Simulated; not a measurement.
**Question.** KZnF3 (cubic perovskite, space group No. 221) is relaxed with DFT-PBE with PAW potentials. What lattice parameters of the conventional cell result?

**Answer.** a = 4.128 Å.

**Question.** Is it a metal or does it have a gap at this level?

**Answer.** A gap of 3.71 eV, indirect.

Measured, for comparison: a (Å) 4.055 [room temperature; as given in R. M. Dubrovin, A. C. Garcia-Castro, N. V. Siverin et al., Physical review. B. (2021), arXiv:2110.13026] against 4.128. The calculation is for a static lattice.

Space group Pm-3m (cubic perovskite). Symmetry was held in the PBE relaxation.

Potentials: the later of the program's two PAW sets.
